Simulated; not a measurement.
With plane-wave PAW LDA, Os in the hcp (Mg type) structure (P6_3/mmc) relaxes to a = 2.716 Å, c = 4.290 Å. Os has 12 nearest neighbours from 2.66 Å (anticuboctahedral).

Electronic character: metallic (no gap).

An equation-of-state fit gives a bulk modulus of 447 GPa. The relaxed-ion elastic constants in GPa are C11 = 816, C12 = 252, C13 = 247, C33 = 914, C44 = 283. The elastic constants imply a Debye temperature near 488 K.

Measured, for comparison: V (Å³/atom) 13.85 [static lattice; 0 K; as given in K. Lejaeghere, V. Van Speybroeck, G. Van Oost et al., Critical reviews in solid state and materials sciences (2013), arXiv:1204.2733] against 13.70; B₀ (GPa) 425 [static lattice; 0 K; as given in Vázquez-Parga, Fernández-Martínez, Viñes, J. Chem. Theory Comput. (2023), doi:10.1021/acs.jctc.3c00612] against 447; C11 (GPa) 763 [0 K or low temperature; 0 K; as given in Zhong-Li Liu, Ya-Dong Wei, Xiao-Dong Xu et al., Computational Materials Science (2023), arXiv:2002.00005] against 816. The calculation is for a static lattice.

The cell was relaxed with LDA under the symmetry of its start. No spin polarisation was allowed. As this level gives no gap, shear constants depend on the k-mesh and smearing (Fermi–Dirac, 0.1 eV here). Axis ratios of metals converge slowly with the k-mesh, so a and c are less sure than the volume. Scalar-relativistic: spin–orbit coupling is off unless named, which matters more the heavier the elements.

Potentials: the later of the program's two PAW sets.
